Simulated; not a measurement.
# CH3Cl (chloromethane) at B3LYP/def2-TZVPP

Aim: the vertical ionisation energy of CH3Cl (chloromethane) at B3LYP/def2-TZVPP, from 2 runs. 

The results are computed with an electronic-structure code.

44 further runs of the same task are left out: 44 set aside as unsound or not needed.

**The experiment to reproduce.**

From NIST CCCBDB, for the gas: vertical ionisation energy 11.29 eV.

The runs below are set against these values where they give the same quantity.

## Step 1: The system as given

CH3Cl: 5 atoms, total charge 0, spin state singlet. SMILES: `CCl`. Geometry: relaxed at PBE0-D4/def2-TZVP.

Bond lengths: C1–Cl2 1.773 Å, C1–H3 1.087 Å, C1–H4 1.088 Å, C1–H5 1.088 Å. Angles: Cl2–C1–H3 108.7°, Cl2–C1–H4 108.7°, Cl2–C1–H5 108.6°, H3–C1–H4 110.3°, H3–C1–H5 110.3°, H4–C1–H5 110.3°.

## Step 2: A single-point energy at B3LYP/def2-TZVPP

File job.yaml:

```yaml
crystal:
  periodic: [false, false, false]
  atoms:
    - {symbol: C, position_ang: [-0.120900, 0.010000, 0.051300]}
    - {symbol: Cl, position_ang: [1.469400, -0.290800, -0.672500]}
    - {symbol: H, position_ang: [-0.284800, -0.715400, 0.844700]}
    - {symbol: H, position_ang: [-0.880000, -0.097100, -0.720100]}
    - {symbol: H, position_ang: [-0.133800, 1.019700, 0.455100]}
basis:
  gaussian:
    orbitals: def2-TZVPP
output: {orbitals: {seedname: orbitals}}
hamiltonian:
  xc: {name: B3LYP}
total_charge: 0
accuracy: high
```

Run with:

```console
$ dft run job.yaml --threads 1 --pin off --max-ram 3480MiB --events-out events.jsonl --progress --plain --runs-dir runs
```

Output:

```text
Warning: RAYON_NUM_THREADS=1 ignored (pool sized by the plan → 1); use --threads N
Functional definition: B3LYP
  name "B3LYP"
  parameter a0 = 0.2
  parameter ax = 0.72
  parameter ac = 0.81
  exchange = (1 - a0 - ax)*slater_x + ax*b88_x + a0*exact_x
  correlation = (1 - ac)*vwn_rpa_c + ac*lyp_c
1908 factors; integrals over basis functions are off by at most 4.0e-9 eV
mean field evaluation 1: about -13606.3562 eV, gradient 4.0e1 eV
mean field evaluation 2: about -13603.9071 eV, gradient 4.9e1 eV
mean field evaluation 4: about -13610.0088 eV, gradient 1.2e0 eV
mean field evaluation 8: about -13610.0098 eV, gradient 1.4e-2 eV
mean field evaluation 16: about -13610.0098 eV, gradient 1.0e-7 eV
mean field -13610.00979773 eV, -500.1586348706 hartree, gradient 2.0e-8 eV, S^2 0.000000; 0 other end points of the search recorded, 0 dependent functions left out
reference -13610.00982891 eV, -500.1586360164 hartree; 13, 13 occupied and 102, 102 virtual orbitals, 1908 factors
Total energy: -13610.00982891 eV, -500.1586360164 hartree
```

Run time: 4.5 s. Hardware: 1 thread of Arm Neoverse V2, shared host; peak memory 0.29 GiB.

## Step 3: The doublet cation, same level

File input.yaml:

```yaml
crystal:
  periodic: [false, false, false]
  atoms:
    - symbol: C
      position_ang: [-0.120900, 0.010000, 0.051300]
    - symbol: Cl
      position_ang: [1.469400, -0.290800, -0.672500]
    - symbol: H
      position_ang: [-0.284800, -0.715400, 0.844700]
    - symbol: H
      position_ang: [-0.880000, -0.097100, -0.720100]
    - symbol: H
      position_ang: [-0.133800, 1.019700, 0.455100]
basis:
  gaussian:
    orbitals: def2-TZVPP
output: {orbitals: {seedname: orbitals}}
magnetization:
  spin_polarized: true
  initial_magnetization: 1
hamiltonian:
  xc: {name: B3LYP}
accuracy: high
total_charge: 1
```

Run with:

```console
$ dft run input.yaml --threads 1 --pin off --max-ram 3480MiB --events-out events.jsonl --progress --plain --runs-dir runs
```

Output (excerpt; [...] marks lines left out):

```text
Warning: RAYON_NUM_THREADS=1 ignored (pool sized by the plan → 1); use --threads N
[... 7 set-up lines as earlier in the session ...]
1908 factors; integrals over basis functions are off by at most 4.0e-9 eV
mean field evaluation 1: about -13589.8948 eV, gradient 4.5e1 eV
mean field evaluation 2: about -13576.0432 eV, gradient 6.1e1 eV
mean field evaluation 4: about -13598.6723 eV, gradient 2.9e0 eV
mean field evaluation 8: about -13598.7632 eV, gradient 2.2e-1 eV
mean field evaluation 16: about -13598.7636 eV, gradient 1.0e-3 eV
mean field evaluation 32: about -13598.7637 eV, gradient 7.8e-5 eV
mean field evaluation 64: about -13598.7635 eV, gradient 1.1e-2 eV
mean field -13598.76366064 eV, -499.7453469554 hartree, gradient 1.9e-8 eV, S^2 0.753525; 2 other end points of the search recorded, 0 dependent functions left out
reference -13598.76369254 eV, -499.7453481279 hartree; 13, 12 occupied and 102, 103 virtual orbitals, 1908 factors
Total energy: -13598.76369254 eV, -499.7453481279 hartree
```

Run time: 58 s. Hardware: 1 thread of Arm Neoverse V2, shared host; peak memory 0.4 GiB.

## Step 4: Summary of results

Level: B3LYP/def2-TZVPP.

```
                                          quantity          value
                       singlet CH3Cl: total energy  -500.15864 Eh
                        singlet CH3Cl: HOMO energy       -8.16 eV
                        singlet CH3Cl: LUMO energy        0.51 eV
                      singlet CH3Cl: HOMO–LUMO gap        8.66 eV
                      doublet cation: total energy  -499.74535 Eh
doublet cation: HOMO energy (highest over α and β)      -16.56 eV
 doublet cation: LUMO energy (lowest over α and β)      -14.32 eV
                              doublet cation: ⟨S²⟩          0.754
vertical ionisation energy (to the doublet cation)      11.246 eV
```

The vertical ionisation energy comes to 11.25 eV (259 kcal/mol). The negative HOMO energy of the first species, 8.16 eV, lies 3.09 eV below that difference. The measured vertical value is 11.29 eV (NIST CCCBDB): this level is 0.04 eV (0.4 %) too low.
